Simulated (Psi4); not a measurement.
# A workflow on SiH3 (silyl radical)

Aim: a structure relaxation (doublet SiH3, U-wB97X-D/def2-SVPD), then a single-point energy (singlet [SiH3]+, wB97X-D/def2-SVPD), then a structure relaxation (singlet [SiH3]+, wB97X-D/def2-SVPD), then a single-point energy (singlet [SiH3]−, wB97X-D/def2-SVPD), then a structure relaxation (singlet [SiH3]−, wB97X-D/def2-SVPD) of H3Si. 

The calculation is run with Psi4 1.11.

**Measured values to compare with.**

From NIST CCCBDB, for the gas: adiabatic ionisation energy 8.14 eV.

The runs below are set against these values where they give the same quantity.

## Step 1: The structure to begin with

SiH3 has 4 atoms, charge 0, and is taken as a doublet. SMILES: `[SiH3]`. The coordinates come from a PBE0-D4/def2-TZVP relaxation. The run starts from this shape.

Bond lengths: Si1–H2 1.486 Å, Si1–H3 1.486 Å, Si1–H4 1.486 Å. Angles: H2–Si1–H3 111.2°, H2–Si1–H4 111.2°, H3–Si1–H4 111.2°.

## Step 2: A geometry optimisation at U-wB97X-D/def2-SVPD (density fitting) (run 1)

Contents of calc.inp:

```
memory 1600 mb

molecule geom {
  0 2
  Si     0.55516374    -0.05083363    -0.30997178
  H      1.05664036     1.25723479     2.12386319
  H     -0.42337424    -2.64873462     0.11362923
  H     -1.18842986     1.44233346    -1.92750175
  units au
  symmetry c1
}

set {
  reference uks
}

optimize("wb97x-d/def2-SVPD")
print_variables()
```

The run is started by

```bash
$ psi4 -i calc.inp -o calc.out -n 1
```

calc.out:

```text
[...]
  Running in c1 symmetry.
[...]
  Nuclear repulsion =   15.603296027937279
[...]
  Multiplicity = 2
[...]
  Nalpha       = 9
  Nbeta        = 8
[...]
    Number of basis functions: 48
[...]
   @DF-UKS iter   1:  -291.12118133828648   -4.45438e-01   2.10268e-03 ADIIS/DIIS
[...]
   @DF-UKS iter   6:  -291.13099612918228   -1.81899e-12   4.24922e-09 DIIS
[...]
   @S^2 Observed:                7.517327661E-01
[...]
  @DF-UKS Final Energy:  -291.13099612918228
   => Energetics <=
    Nuclear Repulsion Energy =             15.5593341602630293
    One-Electron Energy =                -433.4062566802055017
    Two-Electron Energy =                 142.4941232632020558
    DFT Exchange-Correlation Energy =     -15.7777017600683998
    Empirical Dispersion Energy =          -0.0004951123734342
    VV10 Nonlocal Energy =                  0.0000000000000000
    Total Energy =                       -291.1309961291822788
[...]
 Multipole Moments:
 ------------------------------------------------------------------------------------
     Multipole            Electronic (a.u.)      Nuclear  (a.u.)        Total (a.u.)
 ------------------------------------------------------------------------------------
 L = 1.  Multiply by 2.5417464519 to convert [e a0] to [Debye]
 Dipole X            :          1.0124431           -1.0101882            0.0022549
 Dipole Y            :         -0.0927476            0.0925269           -0.0002207
 Dipole Z            :         -0.5652783            0.5640170           -0.0012613
 Magnitude           :                                                    0.0025931
[...]
  -Total Gradient:
     Atom            X                  Y                   Z
    ------   -----------------  -----------------  -----------------
       1        0.000021570655    -0.000009250526    -0.000020463574
       2        0.000030317028    -0.000002631290    -0.000020083978
       3        0.000027775770    -0.000000282790    -0.000016008842
       4        0.000033087972    -0.000002469823    -0.000014101493
[...]
```

Standard output:

```text
Optimizer: Optimization complete!
```

It took 9.3 s on 1 thread of Intel Xeon 6975P-C (Granite Rapids), shared host; peak memory 0.36 GiB.

Steps, from the record of the run:

```tsv
step	energy from the first frame kept (eV)	largest force (eV/Å)
0	0.0000	0.0958
1	-0.0005	0.0172
2	-0.0006	0.0061
3	-0.0006	0.0019
```

After the run. Bond lengths: Si1–H2 1.490 Å, Si1–H3 1.490 Å, Si1–H4 1.490 Å. Angles: H2–Si1–H3 111.0°, H2–Si1–H4 111.0°, H3–Si1–H4 111.0°.

## Step 3: The singlet cation: a single-point energy at wB97X-D/def2-SVPD (density fitting) (run 2)

Contents of h3si.xyz:

```xyz
4
H3Si
Si     0.294427    -0.026960    -0.164390
H      0.554118     0.666831     1.128786
H     -0.230217    -1.403157     0.063461
H     -0.635644     0.764902    -1.018203
```

Contents of h3si.py:

```python
import psi4

psi4.set_memory('1600 MB')
psi4.set_num_threads(1)
psi4.core.set_output_file('output.dat', False)

with open('h3si.xyz') as f:
    atoms = ''.join(f.readlines()[2:])
mol = psi4.geometry('1 1\n' + atoms + 'symmetry c1')

psi4.set_options({
    'basis': 'def2-SVPD',
})

e, wfn = psi4.energy("wb97x-d", return_wfn=True)
print(f'wb97x-d energy: {e:.10f} Eh')
```

The run is started by

```bash
$ python h3si.py
```

output.dat:

```text
[...]
  Running in c1 symmetry.
[...]
  Nuclear repulsion =   15.559336852870455
[...]
  Multiplicity = 1
[...]
  Nalpha       = 8
  Nbeta        = 8
[...]
    Number of basis functions: 48
[...]
   @DF-RKS iter   1:  -290.78412360023265   -1.11885e-01   2.66606e-03 ADIIS/DIIS
[...]
   @DF-RKS iter   6:  -290.80601321962774   -2.48806e-07   4.84700e-07 DIIS
[...]
    Orbital Energies [Eh]
    ---------------------
    Doubly Occupied:
       1A    -66.617027     2A     -5.745000     3A     -4.099954
       4A     -4.088100     5A     -4.088099     6A     -0.905162
       7A     -0.708668     8A     -0.708667
[...]
  @DF-RKS Final Energy:  -290.80601321962774
   => Energetics <=
    Nuclear Repulsion Energy =             15.5593368528704552
    One-Electron Energy =                -428.0710470831347152
    Two-Electron Energy =                 137.3469869678380917
    DFT Exchange-Correlation Energy =     -15.6407948447059102
    Empirical Dispersion Energy =          -0.0004951124956863
    VV10 Nonlocal Energy =                  0.0000000000000000
    Total Energy =                       -290.8060132196277436
[...]
 Multipole Moments:
 ------------------------------------------------------------------------------------
     Multipole            Electronic (a.u.)      Nuclear  (a.u.)        Total (a.u.)
 ------------------------------------------------------------------------------------
 L = 1.  Multiply by 2.5417464519 to convert [e a0] to [Debye]
 Dipole X            :          1.3169738           -1.0101886            0.3067852
 Dipole Y            :         -0.1206152            0.0925263           -0.0280889
 Dipole Z            :         -0.7353109            0.5640154           -0.1712955
 Magnitude           :                                                    0.3524887
[...]
```

On the terminal:

```text
wb97x-d energy: -290.8060132196 Eh
```

It took 2.2 s on 1 thread of Intel Xeon 6975P-C (Granite Rapids), shared host; peak memory 0.33 GiB.

## Step 4: The singlet cation: a structure relaxation at wB97X-D/def2-SVPD (density fitting) (run 3)

Contents of calc.inp:

```
memory 1.6 GB

molecule {
  1 1
  Si     0.294427    -0.026960    -0.164390
  H      0.554118     0.666831     1.128786
  H     -0.230217    -1.403157     0.063461
  H     -0.635644     0.764902    -1.018203
  symmetry c1
}

set basis def2-SVPD
set geom_maxiter 50

e, wfn = optimize("wb97x-d", return_wfn=True)
```

The run is started by

```bash
$ psi4 -i calc.inp -o calc.out -n 1
```

calc.out:

```text
[...]
  Running in c1 symmetry.
[...]
  Nuclear repulsion =   15.559336852870455
[...]
  Multiplicity = 1
[...]
  Nalpha       = 8
  Nbeta        = 8
[...]
    Number of basis functions: 48
[...]
   @DF-RKS iter   1:  -290.78412360023265   -1.11885e-01   2.66606e-03 ADIIS/DIIS
[...]
   @DF-RKS iter   4:  -290.83423304929232   -3.18323e-12   6.18206e-09 DIIS
[...]
  @DF-RKS Final Energy:  -290.83423304929232
   => Energetics <=
    Nuclear Repulsion Energy =             15.7132700249049400
    One-Electron Energy =                -428.4126670355054216
    Two-Electron Energy =                 137.5206966043622288
    DFT Exchange-Correlation Energy =     -15.6550816827321206
    Empirical Dispersion Energy =          -0.0004509603218794
    VV10 Nonlocal Energy =                  0.0000000000000000
    Total Energy =                       -290.8342330492922656
[...]
 Multipole Moments:
 ------------------------------------------------------------------------------------
     Multipole            Electronic (a.u.)      Nuclear  (a.u.)        Total (a.u.)
 ------------------------------------------------------------------------------------
 L = 1.  Multiply by 2.5417464519 to convert [e a0] to [Debye]
 Dipole X            :          0.0000944           -0.0000624            0.0000320
 Dipole Y            :         -0.0000265            0.0000325            0.0000060
 Dipole Z            :          0.0000472           -0.0000218            0.0000253
 Magnitude           :                                                    0.0000412
[...]
  -Total Gradient:
     Atom            X                  Y                   Z
    ------   -----------------  -----------------  -----------------
       1       -0.000003697801     0.000005964608    -0.000012840397
       2        0.000005238778     0.000008718935     0.000009712952
       3       -0.000000108688    -0.000002402771     0.000001958710
       4       -0.000011106639     0.000013091201    -0.000020286997
[...]
    Final optimized geometry and variables:
    Molecular point group: c1
    Full point group: C1
    Geometry (in Angstrom), charge = 1, multiplicity = 1:
    SI           0.000002400640    -0.000001249967     0.000000839753
    H            0.683287511156     0.682538526538     1.111897890593
    H           -0.131172779936    -1.466879252415     0.005647172411
    H           -0.552181372286     0.784375424594    -1.117568374313
    Psi4 run time: 0:00:08.16
[...]
```

On the terminal:

```text
Optimizer: Optimization complete!
```

Run time: 9 s. Hardware: 1 thread of Intel Xeon 6975P-C (Granite Rapids), shared host; peak memory 0.36 GiB.

Step by step:

```tsv
step	energy from the first frame kept (eV)	largest force (eV/Å)
0	0.0000	3.2886
1	-0.4244	2.2148
2	-0.6981	0.9819
3	-0.7648	0.2083
4	-0.7678	0.0051
5	-0.7679	0.0014
```

After the run. Bond lengths: Si1–H2 1.473 Å, Si1–H3 1.473 Å, Si1–H4 1.473 Å. Angles: H2–Si1–H3 120.0°, H2–Si1–H4 120.0°, H3–Si1–H4 120.0°.

## Step 5: The singlet anion: the energy at wB97X-D/def2-SVPD (density fitting) (run 4)

Contents of calc.py:

```python
import psi4

psi4.set_memory('1600 MB')
psi4.set_num_threads(1)
psi4.core.set_output_file('run.log', False)

mol = psi4.geometry("""
-1 1
Si     0.294427    -0.026960    -0.164390
H      0.554118     0.666831     1.128786
H     -0.230217    -1.403157     0.063461
H     -0.635644     0.764902    -1.018203
symmetry c1
""")

E = psi4.energy("wb97x-d/def2-SVPD")
print(f'wb97x-d/def2-SVPD energy: {E:.10f} Eh')
for k, v in sorted(psi4.core.scalar_variables().items()):
    print(f'{k:45s} {v:18.10f}')
```

The run is started by

```bash
$ python calc.py
```

run.log:

```text
[...]
  Running in c1 symmetry.
[...]
  Nuclear repulsion =   15.559336852870455
[...]
  Multiplicity = 1
[...]
  Nalpha       = 9
  Nbeta        = 9
[...]
    Number of basis functions: 48
[...]
   @DF-RKS iter   1:  -291.08876877556366   -4.16531e-01   5.42346e-03 DIIS/ADIIS
[...]
   @DF-RKS iter   8:  -291.15300510170334   -5.76271e-08   6.88782e-07 DIIS
[...]
    Orbital Energies [Eh]
    ---------------------
    Doubly Occupied:
       1A    -65.984496     2A     -5.118304     3A     -3.466939
       4A     -3.466939     5A     -3.462928     6A     -0.369079
       7A     -0.193420     8A     -0.193416     9A     -0.005699
[...]
  @DF-RKS Final Energy:  -291.15300510170334
   => Energetics <=
    Nuclear Repulsion Energy =             15.5593368528704552
    One-Electron Energy =                -438.0366722821587473
    Two-Electron Energy =                 147.2032372827024460
    DFT Exchange-Correlation Energy =     -15.8784118426218068
    Empirical Dispersion Energy =          -0.0004951124956863
    VV10 Nonlocal Energy =                  0.0000000000000000
    Total Energy =                       -291.1530051017033429
[...]
 Multipole Moments:
 ------------------------------------------------------------------------------------
     Multipole            Electronic (a.u.)      Nuclear  (a.u.)        Total (a.u.)
 ------------------------------------------------------------------------------------
 L = 1.  Multiply by 2.5417464519 to convert [e a0] to [Debye]
 Dipole X            :          0.6243254           -1.0101886           -0.3858632
 Dipole Y            :         -0.0572076            0.0925263            0.0353187
 Dipole Z            :         -0.3485728            0.5640154            0.2154427
 Magnitude           :                                                    0.4433434
[...]
```

The script printed:

```text
wb97x-d/def2-SVPD energy: -291.1530051017 Eh
CURRENT ENERGY                                   -291.1530051017
CURRENT REFERENCE ENERGY                         -291.1530051017
DD SOLVATION ENERGY                                 0.0000000000
DFT FUNCTIONAL TOTAL ENERGY                      -291.1525099892
DFT TOTAL ENERGY                                 -291.1530051017
DFT VV10 ENERGY                                     0.0000000000
DFT XC ENERGY                                     -15.8784118426
DISPERSION CORRECTION ENERGY                       -0.0004951125
GRID ELECTRONS ALPHA                                9.0000007484
GRID ELECTRONS BETA                                 9.0000007484
GRID ELECTRONS TOTAL                               18.0000014968
NUCLEAR REPULSION ENERGY                           15.5593368529
ONE-ELECTRON ENERGY                              -438.0366722822
PCM POLARIZATION ENERGY                             0.0000000000
PE ENERGY                                           0.0000000000
SCF ITERATION ENERGY                             -291.1530051017
SCF ITERATIONS                                      8.0000000000
SCF TOTAL ENERGY                                 -291.1530051017
TWO-ELECTRON ENERGY                               147.2032372827
WB97X-D DISPERSION CORRECTION ENERGY               -0.0004951125
XC GRID RADIAL POINTS                              75.0000000000
XC GRID SPHERICAL POINTS                          302.0000000000
XC GRID TOTAL POINTS                            88061.0000000000
```

It took 2.8 s on 1 thread of Intel Xeon 6975P-C (Granite Rapids), shared host; peak memory 0.33 GiB.

## Step 6: The singlet anion: a structure relaxation at wB97X-D/def2-SVPD (density fitting) (run 5)

Contents of input.dat:

```
memory 1600 mb

molecule {
  -1 1
  Si
  H 1 1.490332
  H 1 1.490331 2 111.01162
  H 1 1.490327 3 111.01051 2 -123.98094
  symmetry c1
}

set basis def2-SVPD
set reference rks
set geom_maxiter 50

energy_value, wavefunction = optimize("wb97x-d", return_wfn=True)
print_variables()
```

The run is started by

```bash
$ psi4 input.dat output.dat -n 1
```

output.dat:

```text
[...]
  Running in c1 symmetry.
[...]
  Nuclear repulsion =   15.559335358156787
[...]
  Multiplicity = 1
[...]
  Nalpha       = 9
  Nbeta        = 9
[...]
    Number of basis functions: 48
[...]
   @DF-RKS iter   1:  -291.08876875209234   -4.16531e-01   5.42346e-03 DIIS/ADIIS
[...]
   @DF-RKS iter   7:  -291.17568193340384   -1.25056e-12   2.16106e-09 DIIS
[...]
    Orbital Energies [Eh]
    ---------------------
    Doubly Occupied:
       1A    -65.996496     2A     -5.127035     3A     -3.475539
       4A     -3.475539     5A     -3.471984     6A     -0.365275
       7A     -0.166369     8A     -0.166361     9A     -0.050265
[...]
  @DF-RKS Final Energy:  -291.17568193340384
   => Energetics <=
    Nuclear Repulsion Energy =             15.0528458744200737
    One-Electron Energy =                -437.0141823426145038
    Two-Electron Energy =                 146.6458592571079009
    DFT Exchange-Correlation Energy =     -15.8596867074666363
    Empirical Dispersion Energy =          -0.0005180148506895
    VV10 Nonlocal Energy =                  0.0000000000000000
    Total Energy =                       -291.1756819334038369
[...]
 Multipole Moments:
 ------------------------------------------------------------------------------------
     Multipole            Electronic (a.u.)      Nuclear  (a.u.)        Total (a.u.)
 ------------------------------------------------------------------------------------
 L = 1.  Multiply by 2.5417464519 to convert [e a0] to [Debye]
 Dipole X            :         -1.2938848            1.3038205            0.0099357
 Dipole Y            :         -1.2101820            1.2195523            0.0093703
 Dipole Z            :         -1.1367937            1.1455596            0.0087659
 Magnitude           :                                                    0.0162284
[...]
  -Total Gradient:
     Atom            X                  Y                   Z
    ------   -----------------  -----------------  -----------------
       1       -0.000059602129    -0.000055279365    -0.000050722278
       2       -0.000095629815    -0.000092563640    -0.000078179286
       3       -0.000098127061    -0.000083188794    -0.000088056143
       4       -0.000086091354    -0.000086975948    -0.000086263135
[...]
```

On the terminal:

```text
Optimizer: Optimization complete!
```

Run time: 13 s. Hardware: 1 thread of Intel Xeon 6975P-C (Granite Rapids), shared host; peak memory 0.36 GiB.

The path in brief:

```tsv
step	energy from the first frame kept (eV)	largest force (eV/Å)
0	0.0000	2.8042
1	-0.3790	1.9276
2	-0.6159	0.0818
3	-0.6169	0.0357
4	-0.6171	0.0149
5	-0.6171	0.0080
```

After the run. Bond lengths: Si1–H2 1.549 Å, Si1–H3 1.549 Å, Si1–H4 1.549 Å. Angles: H2–Si1–H3 93.6°, H2–Si1–H4 93.6°, H3–Si1–H4 93.6°.

## Step 7: Results

```
                                                                   quantity          value
                        run 1, U-wB97X-D/def2-SVPD: total energy at the end  -291.13100 Eh
                                  run 1, U-wB97X-D/def2-SVPD: dipole moment         0.01 D
             run 1, U-wB97X-D/def2-SVPD: HOMO energy (highest over α and β)       -8.11 eV
              run 1, U-wB97X-D/def2-SVPD: LUMO energy (lowest over α and β)       -1.26 eV
                              run 1, U-wB97X-D/def2-SVPD: dispersion energy   -1.30 kJ/mol
                                           run 1, U-wB97X-D/def2-SVPD: ⟨S²⟩          0.752
                                        singlet cation, run 2: total energy  -290.80601 Eh
                                         singlet cation, run 2: HOMO energy      -19.28 eV
                                         singlet cation, run 2: LUMO energy       -9.40 eV
                                       singlet cation, run 2: HOMO–LUMO gap        9.89 eV
                                   singlet cation, run 2: dispersion energy   -1.30 kJ/mol
                             singlet cation, run 3: total energy at the end  -290.83423 Eh
                                         singlet cation, run 3: HOMO energy      -19.65 eV
                                         singlet cation, run 3: LUMO energy       -8.35 eV
                                       singlet cation, run 3: HOMO–LUMO gap       11.30 eV
                                   singlet cation, run 3: dispersion energy   -1.18 kJ/mol
                                         singlet anion, run 4: total energy  -291.15301 Eh
                                          singlet anion, run 4: HOMO energy       -0.16 eV
                                          singlet anion, run 4: LUMO energy        6.63 eV
singlet anion, run 4: HOMO–LUMO gap (to an unbound level, set by the basis)        6.79 eV
                                    singlet anion, run 4: dispersion energy   -1.30 kJ/mol
                              singlet anion, run 5: total energy at the end  -291.17568 Eh
                                          singlet anion, run 5: HOMO energy       -1.37 eV
                                          singlet anion, run 5: LUMO energy        6.55 eV
singlet anion, run 5: HOMO–LUMO gap (to an unbound level, set by the basis)        7.92 eV
                                    singlet anion, run 5: dispersion energy   -1.36 kJ/mol
     adiabatic electron affinity (to the singlet anion, no zero-point term)       1.216 eV
    adiabatic ionisation energy (to the singlet cation, no zero-point term)       8.075 eV
```

In words: The adiabatic electron affinity (to the singlet anion, no zero-point term) is 1.22 eV (28 kcal/mol). The adiabatic ionisation energy (to the singlet cation, no zero-point term) is 8.08 eV (779 kJ/mol). The measured adiabatic value is 8.14 eV (NIST CCCBDB), which includes the change in zero-point energy. The optimisation (run 1, U-wB97X-D/def2-SVPD) took 4 steps and changed the energy by -0.001 eV. The optimisation (singlet cation, run 3) took 6 steps and changed the energy by -0.768 eV. The optimisation (singlet anion, run 5) took 6 steps and changed the energy by -0.617 eV.
